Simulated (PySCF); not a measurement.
# 2,2,2-Trifluoroethylamine (C2H4F3N): geometry, NMR shifts, spin-spin couplings, electronic excitations and core binding energies

Wanted: the NMR shifts, spin-spin couplings, electronic excitations and core binding energies of 2,2,2-Trifluoroethylamine (C2H4F3N) (`NCC(F)(F)F`), by calculation.

The runs use PySCF 2.14.0, with density-fitted response routines of our own; the level of theory stands in each step. All values are computed, except where a source is named. Atoms are numbered from 0 throughout.

**What was measured.**

G. Saielli, R. Bini, A. Bagno, Computational 19F NMR. 2. Organic compounds, RSC Adv. 2014, ESI (exp. from Berger-Braun-Kalinowski 1994 and Everett 1995) reports: 19F shift of F3, F4, F5 against CFCl3 (phase not stated) -76.2 ppm.

How close the calculation comes is told below.

## (1) Starting geometry

10 atoms, charge 0, multiplicity 1; geometry from: MMFF94s.

Bonds of the start (Å): N0–C1 1.48, C1–C2 1.54, C2–F3 1.35, C2–F4 1.35, C2–F5 1.35, N0–H6 1.02, N0–H7 1.02, C1–H8 1.10, C1–H9 1.10.

## (2) Optimising the geometry at PBE0-D3(BJ)/def2-SVP

What the job is given:

```
{"job": {"xc": "PBE0", "basis": "def2-SVP", "d3": "d3bj", "grid": 1, "kind": "geom"}, "charge": 0, "multiplicity": 1}
N     -1.481981     0.027421     0.122916
C     -0.088685     0.527556     0.109478
C      1.037811    -0.525375     0.072018
F      0.904531    -1.332805    -1.006214
F      2.246071     0.076911    -0.018268
F      1.046358    -1.299955     1.177000
H     -2.123801     0.806314    -0.020178
H     -1.617576    -0.611928    -0.662437
H      0.024644     1.173976    -0.768074
H      0.052628     1.157885     0.993759
```

What it wrote:

```text
step   0  E = -432.14457090  max force = 0.021204
step   1  E = -432.15076445  max force = 0.006553
step   2  E = -432.15133994  max force = 0.003180
step   3  E = -432.15155379  max force = 0.001732
step   4  E = -432.15178178  max force = 0.002933
step   5  E = -432.15191812  max force = 0.002346
step   6  E = -432.15197262  max force = 0.001349
step   7  E = -432.15198159  max force = 0.000381
optimisation converged
```

It took 25 s on 1 thread, shared host.

Along the way:

```csv
step,energy from step 0 (eV),largest force component (eV/Å)
0,0.0000,1.0904
1,-0.1685,0.3370
2,-0.1842,0.1635
3,-0.1900,0.0891
4,-0.1962,0.1508
5,-0.1999,0.1206
6,-0.2014,0.0694
7,-0.2017,0.0196
```

Distances of close pairs at the start and the end, largest changes first:

```csv
bond,before (Å),after (Å),change (Å)
N0–C1,1.480,1.438,-0.042
C1–C2,1.542,1.511,-0.031
C2–F5,1.349,1.329,-0.020
C2–F4,1.353,1.338,-0.015
C1–H8,1.096,1.110,+0.014
C2–F3,1.354,1.342,-0.012
C1–H9,1.095,1.101,+0.005
N0–H7,1.022,1.017,-0.005
```

The final coordinates are the input of the step that follows.

```
                         at the end point                value
  point group (found at 0.08 Å tolerance)                   C1
rotational constants (GHz, main isotopes)  5.326, 2.830, 2.795
                        dipole moment (D)                 3.01
```

## (3) Nuclear shieldings: PBE0/pcSseg-1

What the job is given:

```
{"job": {"kind": "nmr", "xc": "PBE0", "basis": "pcSseg-1"}, "charge": 0, "multiplicity": 1}
N     -1.355642    -0.055931    -0.334489
C     -0.097913     0.558847    -0.006103
C      0.914043    -0.487986     0.398398
F      1.067276    -1.401880    -0.571694
F      2.108246     0.076368     0.611160
F      0.568503    -1.135392     1.506794
H     -2.081834     0.643135    -0.455559
H     -1.285478    -0.578509    -1.204332
H      0.384264     1.157774    -0.806403
H     -0.221467     1.223574     0.862224
```

Level: GIAO PBE0/pcSseg-1 NMR shielding, non-relativistic, gas phase.

What it wrote:

```text
coarse grid: 8976 points
cycle   1  E = -432.2594608541  dE =  8.849e-01  |g| = 8.736e-01  |ddm| = 2.639e+00
cycle   2  E = -432.1484381986  dE =  1.110e-01  |g| = 1.251e+00  |ddm| = 1.007e+00
cycle   3  E = -432.3874939392  dE = -2.391e-01  |g| = 5.268e-02  |ddm| = 5.909e-01
cycle   4  E = -432.3878647142  dE = -3.708e-04  |g| = 2.973e-02  |ddm| = 5.379e-02
cycle   5  E = -432.3880423693  dE = -1.777e-04  |g| = 5.698e-03  |ddm| = 2.232e-02
cycle   6  E = -432.3880484059  dE = -6.037e-06  |g| = 1.479e-03  |ddm| = 4.317e-03
final grid: 89712 points
cycle   7  E = -432.4382262686  dE = -3.368e-05  |g| = 7.941e-03  |ddm| = 1.776e-02
cycle   8  E = -432.4382176333  dE =  8.635e-06  |g| = 1.072e-02  |ddm| = 1.162e-02
cycle   9  E = -432.4382388833  dE = -2.125e-05  |g| = 5.293e-04  |ddm| = 6.368e-03
cycle  10  E = -432.4382389243  dE = -4.102e-08  |g| = 1.979e-04  |ddm| = 4.387e-04
cycle  11  E = -432.4382389297  dE = -5.391e-09  |g| = 5.512e-05  |ddm| = 1.203e-04
cycle  12  E = -432.4382389302  dE = -4.956e-10  |g| = 1.485e-05  |ddm| = 3.746e-05
converged SCF energy = -432.4382389302

GIAO shielding tensors (ppm)
atom      isotropic    diamagn.    paramagn.     s11        s22        s33       span
  0 N      244.457     313.257     -68.800    205.193    252.889    275.290     70.098
  1 C      136.450     246.494    -110.044    118.839    136.029    154.483     35.644
  2 C       53.860     240.608    -186.748     50.803     54.504     56.273      5.470
  3 F      270.677     473.958    -203.281    180.102    281.346    350.583    170.481
  4 F      262.322     471.920    -209.598    177.985    263.193    345.787    167.803
  5 F      266.185     472.414    -206.229    182.383    270.746    345.427    163.044
  6 H       30.860      29.678       1.182     23.230     27.477     41.874     18.644
  7 H       30.937      30.694       0.243     23.143     29.666     40.003     16.861
  8 H       28.039      29.310      -1.271     22.941     28.035     33.142     10.201
  9 H       28.344      28.773      -0.429     24.616     27.947     32.470      7.854
```

Wall time 8.5 s (1 thread, shared host).

Shifts follow as δ = σ(reference) − σ, with reference shieldings (ppm) from runs at the same level and on the same kind of geometry: 1H TMS 31.27, 13C TMS 184.4, 19F CFCl3 177.2, 15N NH3 265.7. The references are single molecules in the gas phase, so shifts against H2O, NH3, PH3, H3PO4 or CFCl3 are not on the usual liquid scales and can be off by tens of ppm. Atoms listed in one row are averaged.

```csv
atoms,environment,σ (ppm),δ (ppm),δ scaled to CDCl3,measured
C2,CF3 carbon,53.9,130.5,126.3,–
C1,sp3 CH2 bonded to N,136.5,48.0,46.1,–
"H8, H9",hydrogen on an sp3 CH2 bonded to N,28.19,3.08,3.13,–
"H6, H7",hydrogen on an amine nitrogen,30.90,0.37,–,–
N0,amine nitrogen,244.5,21.2,–,–
"F3, F4, F5",fluorine of a CF3 group,266.4,-89.1,–,-76.2
```

The scaled column applies a straight-line fit of computed shieldings to shifts measured in CDCl3, and one for carbons that bear F (root-mean-square error 0.21 ppm for H, 2.0 ppm for C).

Measured data from: G. Saielli, R. Bini, A. Bagno, Computational 19F NMR. 2. Organic compounds, RSC Adv. 2014, ESI (exp. from Berger-Braun-Kalinowski 1994 and Everett 1995), against CFCl3.

The run also stored atomic charges by several schemes (e):

```
     atoms  Mulliken    IAO  Hirshfeld  ESP fit
        N0     -0.45  -0.57      -0.24    -0.92
        C1     -0.14  -0.19      -0.05     0.10
        C2      0.77   0.81       0.25     0.55
F3, F4, F5     -0.27  -0.28      -0.09    -0.20
```

Mayer bond orders: N0–C1 1.04, C1–C2 1.00, C2–F3 0.99, C2–F4 1.00, C2–F5 1.03.

## (4) Indirect couplings: B3LYP/pcJ-1

Same as in step 3 but for these lines:

```diff
@@ -1,2 +1,2 @@
-{"job": {"kind": "nmr", "xc": "PBE0", "basis": "pcSseg-1"}, "charge": 0, "multiplicity": 1}
+{"job": {"kind": "j", "xc": "B3LYP", "basis": "pcJ-1"}, "charge": 0, "multiplicity": 1}
 N     -1.355642    -0.055931    -0.334489
```

Level: B3LYP/pcJ-1 indirect spin-spin coupling, non-relativistic, gas phase.

What it wrote:

```text
coarse grid: 8976 points
cycle   1  E = -432.7252315407  dE =  8.391e-01  |g| = 9.384e-01  |ddm| = 2.495e+00
cycle   2  E = -432.5583805452  dE =  1.669e-01  |g| = 1.443e+00  |ddm| = 1.121e+00
cycle   3  E = -432.8667832977  dE = -3.084e-01  |g| = 6.153e-02  |ddm| = 6.705e-01
cycle   4  E = -432.8672044772  dE = -4.212e-04  |g| = 4.120e-02  |ddm| = 6.659e-02
cycle   5  E = -432.8675436233  dE = -3.391e-04  |g| = 6.878e-03  |ddm| = 2.881e-02
cycle   6  E = -432.8675515748  dE = -7.952e-06  |g| = 2.155e-03  |ddm| = 5.056e-03
final grid: 89712 points
cycle   7  E = -432.9166884381  dE = -1.521e-04  |g| = 8.143e-03  |ddm| = 1.447e-02
cycle   8  E = -432.9166767972  dE =  1.164e-05  |g| = 1.165e-02  |ddm| = 1.084e-02
cycle   9  E = -432.9166991443  dE = -2.235e-05  |g| = 3.162e-04  |ddm| = 6.409e-03
cycle  10  E = -432.9166991480  dE = -3.683e-09  |g| = 2.560e-04  |ddm| = 2.781e-04
cycle  11  E = -432.9166991588  dE = -1.086e-08  |g| = 4.081e-05  |ddm| = 1.455e-04
cycle  12  E = -432.9166991590  dE = -2.253e-10  |g| = 1.164e-05  |ddm| = 2.530e-05
converged SCF energy = -432.9166991590

Indirect spin-spin couplings (Hz)
  i      j    bonds     total        FC       PSO       DSO        SD
  0 N    1 C    1     -5.808    -5.152     0.103    -0.091    -0.668
  0 N    2 C    2     -3.608    -3.744     0.155    -0.039     0.021
  0 N    3 F    3     -0.342    -0.706     0.376    -0.028     0.016
  0 N    4 F    3     -2.565    -2.857     0.356     0.153    -0.217
  0 N    5 F    3      0.117    -0.337     0.443    -0.019     0.029
  0 N    6 H    1    -70.836   -67.542    -2.814    -0.266    -0.214
  0 N    7 H    1    -67.764   -64.619    -2.680    -0.295    -0.170
  0 N    8 H    2      0.045     0.105    -0.221     0.124     0.036
  0 N    9 H    2     -1.806    -1.675    -0.209     0.065     0.014
  1 C    2 C    1     69.499    70.541    -1.466     0.424         -
  1 C    3 F    2     31.995    33.608    -2.769     0.054     1.102
  1 C    4 F    2     43.474    47.649    -4.528     0.063     0.291
  1 C    5 F    2     30.611    32.403    -3.060     0.030     1.239
  1 C    6 H    2     -1.533    -1.549     0.342    -0.326         -
  1 C    7 H    2     -2.968    -3.001     0.304    -0.271         -
  1 C    8 H    1    138.001   136.578     0.301     1.123         -
  1 C    9 H    1    140.058   138.648     0.294     1.115         -
  2 C    3 F    1   -339.760  -317.432   -33.430     1.435     9.666
  2 C    4 F    1   -336.141  -313.346   -33.770     1.409     9.565
  2 C    5 F    1   -352.539  -324.053   -38.164     1.428     8.250
  2 C    6 H    3     14.072    14.037     0.420    -0.385         -
  2 C    7 H    3      0.269     0.324    -0.228     0.173         -
  2 C    8 H    2     -3.090    -3.114    -0.380     0.404         -
  2 C    9 H    2     -7.599    -7.645    -0.356     0.402         -
  3 F    4 F    2     76.482    40.292   -14.451    -0.416    51.056
  3 F    5 F    2     51.577    43.126   -38.404    -0.388    47.243
  3 F    6 H    4     -0.529    -0.366     1.724    -1.762    -0.125
  3 F    7 H    4     -0.270     0.091    -1.494     1.360    -0.228
  3 F    8 H    3      1.110     0.359     1.151    -0.094    -0.306
  3 F    9 H    3     24.528    25.107     1.557    -2.169     0.033
  4 F    5 F    2     55.670    36.498   -28.365    -0.465    48.002
  4 F    6 H    4      4.597     4.485     1.649    -1.683     0.146
  4 F    7 H    4     -1.179    -0.637     1.017    -1.472    -0.087
  4 F    8 H    3      1.463     1.982    -0.234     0.467    -0.752
  4 F    9 H    3     -1.002    -0.831     0.304     0.043    -0.518
  5 F    6 H    4     -0.737    -0.446     1.363    -1.479    -0.176
  5 F    8 H    3     23.944    24.559     1.546    -2.141    -0.020
  5 F    9 H    3      4.053     3.689     0.580     0.229    -0.445
  6 H    7 H    2     -9.564   -10.208     4.897    -4.254         -
  6 H    8 H    3      0.567     0.730     0.944    -1.106         -
  6 H    9 H    3      5.293     5.372     0.253    -0.333         -
  7 H    8 H    3      4.557     4.673     0.316    -0.432         -
  7 H    9 H    3     18.080    18.148     3.425    -3.493         -
  8 H    9 H    2    -14.216   -14.395     1.698    -1.520         -
```

Wall time 24 s (1 thread, shared host).

Couplings of 1 Hz or more, nine at most for each number of bonds, with means over like pairs (isotopes 13C, 19F, 1H, 15N):

| pair | bonds | J (Hz) | Fermi contact (Hz) |
| --- | --- | --- | --- |
| C2–F3 | 1 | -342.8 | -318.3 |
| C1–H8 | 1 | 139.0 | 137.6 |
| C1–C2 | 1 | 69.5 | 70.5 |
| N0–H6 | 1 | -69.3 | -66.1 |
| N0–C1 | 1 | -5.8 | -5.2 |
| F3–F4 | 2 | 61.2 | 40.0 |
| C1–F3 | 2 | 35.4 | 37.9 |
| H8–H9 | 2 | -14.2 | -14.4 |
| H6–H7 | 2 | -9.6 | -10.2 |
| C2–H8 | 2 | -5.3 | -5.4 |
| N0–C2 | 2 | -3.6 | -3.7 |
| C1–H6 | 2 | -2.3 | -2.3 |
| F3–H8 | 3 | 9.0 | 9.1 |
| C2–H6 | 3 | 7.2 | 7.2 |
| H6–H8 | 3 | 7.1 | 7.2 |

The spin-dipole term was solved for some atoms only; pairs without it lack that part.

Quadrupole couplings from the field gradients of the same density:

```
atom  isotope  eQq/h (MHz)     η
  N0      14N       -5.789  0.18
```

Shifts (PBE0/pcSseg-1, scaled to CDCl3 for protons on carbon, raw for the others) and these couplings together give the proton spectrum at 400 MHz below. H–H couplings in it are scaled by factors fitted to measured ones, so they differ from the table.

1H NMR δ 3.13 (q, J = 9.0 Hz, 2H), 0.37 (br s, 2H). The letters are first-order; like nuclei with unlike couplings give more lines.

## (5) TDDFT and polarisability: B3LYP/def2-SVPD

Same as in step 4 but for these lines:

```diff
@@ -1,2 +1,2 @@
-{"job": {"kind": "j", "xc": "B3LYP", "basis": "pcJ-1"}, "charge": 0, "multiplicity": 1}
+{"job": {"kind": "uv", "xc": "B3LYP", "basis": "def2-SVPD", "ip": true}, "charge": 0, "multiplicity": 1}
 N     -1.355642    -0.055931    -0.334489
```

With the program's defaults for keys left out, this is: TDDFT B3LYP/def2-SVPD, vertical, gas phase, core orbitals frozen in the response.

What it wrote:

```text
coarse grid: 8976 points
cycle   1  E = -432.4288986898  dE =  8.315e-01  |g| = 8.635e-01  |ddm| = 3.865e+00
cycle   2  E = -432.2746727902  dE =  1.542e-01  |g| = 1.320e+00  |ddm| = 2.437e+00
cycle   3  E = -432.5606521871  dE = -2.860e-01  |g| = 5.701e-02  |ddm| = 1.347e+00
cycle   4  E = -432.5611263504  dE = -4.742e-04  |g| = 3.021e-02  |ddm| = 1.125e-01
cycle   5  E = -432.5613173589  dE = -1.910e-04  |g| = 6.481e-03  |ddm| = 4.005e-02
cycle   6  E = -432.5613252897  dE = -7.931e-06  |g| = 2.055e-03  |ddm| = 8.367e-03
final grid: 89712 points
cycle   7  E = -432.6137061472  dE = -2.962e-05  |g| = 7.367e-03  |ddm| = 7.669e-02
cycle   8  E = -432.6136938491  dE =  1.230e-05  |g| = 1.104e-02  |ddm| = 2.668e-02
cycle   9  E = -432.6137163595  dE = -2.251e-05  |g| = 2.023e-04  |ddm| = 1.614e-02
cycle  10  E = -432.6137163659  dE = -6.366e-09  |g| = 1.060e-04  |ddm| = 3.770e-04
cycle  11  E = -432.6137163682  dE = -2.292e-09  |g| = 3.068e-05  |ddm| = 1.427e-04
cycle  12  E = -432.6137163683  dE = -1.771e-10  |g| = 7.965e-06  |ddm| = 3.648e-05
converged SCF energy = -432.6137163683

Static polarisability (au): isotropic 38.219, principal 36.025 37.212 41.420

Singlet excitations
state   eV       nm        f      main configurations
  1   6.4083    193.5   0.01066   H->L 0.98
  2   7.5483    164.3   0.02970   H->L+1 0.86, H->L+2 0.11
  3   7.7371    160.2   0.00728   H->L+2 0.82, H->L+1 0.10
  4   8.2266    150.7   0.05551   H->L+3 0.93
  5   8.8060    140.8   0.00261   H->L+4 0.90
  6   9.0806    136.5   0.00356   H->L+5 0.87
  7   9.1673    135.2   0.00717   H->L+6 0.91
  8   9.6338    128.7   0.00364   H->L+7 0.96
  9   9.7095    127.7   0.01036   H-1->L 0.99
 10  10.1980    121.6   0.00418   H->L+9 0.75, H->L+8 0.11, H->L+10 0.10

Triplet excitations (Tamm-Dancoff, eV): 6.1164 7.3557 7.4978 8.0187
Vertical ionisation energy (delta-SCF) = 10.3516 eV
```

Wall time 28 s (1 thread, shared host).

The orbitals next to the gap, with their largest atomic shares:

```
orbital      eV                      atoms
 HOMO−3  -11.46  F4 35 %, F5 35 %, F3 28 %
 HOMO−2  -11.37  F5 28 %, C1 25 %, N0 12 %
 HOMO−1  -10.57  C1 24 %, F3 17 %, C2 14 %
   HOMO   -7.46   N0 65 %, C1 13 %, H8 6 %
   LUMO    0.12  C1 23 %, H6 18 %, N0 13 %
 LUMO+1    1.03  F4 18 %, C2 12 %, H9 12 %
 LUMO+2    1.37  H7 18 %, F3 17 %, H9 16 %
```

With each of the 10 states as a Gaussian band of 0.4 eV half-width at 1/e, the curve within the window shown has maxima at 193 nm (ε 430), 151 nm (ε 2,400), 129 nm (ε 670) L/(mol cm). Beyond the last state computed it falls off for lack of states. The curve at chosen wavelengths:

(nm, ε (L/mol/cm)): (118, 106), (122, 317), (126, 593), (129, 673), (133, 616), (137, 559), (141, 627), (145, 1321), (148, 2057), (152, 2403), (156, 2040), (160, 1766), (164, 1576), (167, 1280), (171, 756), (175, 353), (179, 191), (183, 218), (186, 298), (190, 400), (194, 431), (198, 375), (202, 270), (205, 189), (209, 103), (213, 49)

Further results of this job:

```
           property  computed
  dipole moment (D)      3.11
polarisability (Å³)      5.66
 HOMO–LUMO gap (eV)      7.58
      −ε(HOMO) (eV)      7.46
```

## (6) Nuclear shieldings: KT3/pcSseg-2

Same as in step 5 but for these lines:

```diff
@@ -1,2 +1,2 @@
-{"job": {"kind": "uv", "xc": "B3LYP", "basis": "def2-SVPD", "ip": true}, "charge": 0, "multiplicity": 1}
+{"job": {"kind": "nmr", "xc": "KT3", "basis": "pcSseg-2", "pop": false}, "charge": 0, "multiplicity": 1}
 N     -1.355642    -0.055931    -0.334489
```

With the program's defaults for keys left out, this is: GIAO KT3/pcSseg-2 NMR shielding, non-relativistic, gas phase.

What it wrote:

```text
coarse grid: 8976 points
cycle   1  E = -438.4446733660  dE =  8.580e-01  |g| = 1.137e+00  |ddm| = 2.035e+00
cycle   2  E = -437.9947007474  dE =  4.500e-01  |g| = 2.043e+00  |ddm| = 1.570e+00
cycle   3  E = -438.6420756247  dE = -6.474e-01  |g| = 1.113e-01  |ddm| = 1.062e+00
cycle   4  E = -438.6439168029  dE = -1.841e-03  |g| = 6.728e-02  |ddm| = 1.461e-01
cycle   5  E = -438.6449108368  dE = -9.940e-04  |g| = 1.417e-02  |ddm| = 5.777e-02
cycle   6  E = -438.6449433422  dE = -3.251e-05  |g| = 5.471e-03  |ddm| = 1.057e-02
cycle   7  E = -438.6449480891  dE = -4.747e-06  |g| = 1.220e-03  |ddm| = 3.384e-03
final grid: 89712 points
cycle   8  E = -438.6403991073  dE = -4.115e-04  |g| = 3.054e-02  |ddm| = 1.172e-01
cycle   9  E = -438.6401639989  dE =  2.351e-04  |g| = 5.025e-02  |ddm| = 3.230e-02
cycle  10  E = -438.6405205753  dE = -3.566e-04  |g| = 2.931e-03  |ddm| = 2.071e-02
cycle  11  E = -438.6405222769  dE = -1.702e-06  |g| = 6.939e-04  |ddm| = 2.749e-03
cycle  12  E = -438.6405223711  dE = -9.422e-08  |g| = 1.789e-04  |ddm| = 6.847e-04
cycle  13  E = -438.6405223764  dE = -5.347e-09  |g| = 6.261e-05  |ddm| = 1.335e-04
cycle  14  E = -438.6405223770  dE = -5.906e-10  |g| = 1.791e-05  |ddm| = 4.432e-05
converged SCF energy = -438.6405223770

GIAO shielding tensors (ppm)
atom      isotropic    diamagn.    paramagn.     s11        s22        s33       span
  0 N      233.116     310.254     -77.138    198.602    245.596    255.150     56.548
  1 C      132.114     244.368    -112.254    113.968    130.412    151.961     37.993
  2 C       47.787     240.269    -192.482     45.764     47.051     50.545      4.781
  3 F      257.445     472.049    -214.604    166.577    263.190    342.569    175.992
  4 F      247.778     469.259    -221.481    162.535    242.684    338.115    175.580
  5 F      255.214     469.733    -214.519    169.480    257.583    338.580    169.100
  6 H       30.733      30.175       0.558     23.697     27.753     40.749     17.053
  7 H       30.775      31.297      -0.523     23.391     29.597     39.336     15.945
  8 H       27.768      30.459      -2.692     22.819     27.764     32.720      9.901
  9 H       28.347      30.297      -1.950     24.865     28.049     32.127      7.263
```

Wall time 36 s (1 thread, shared host).

This run: δ C2 133.5, C1 49.2, N0 25.6, F3 -106.6, H8 3.30, H6 0.60 ppm (means over like atoms).

(Part 1 of 2 ends here.)
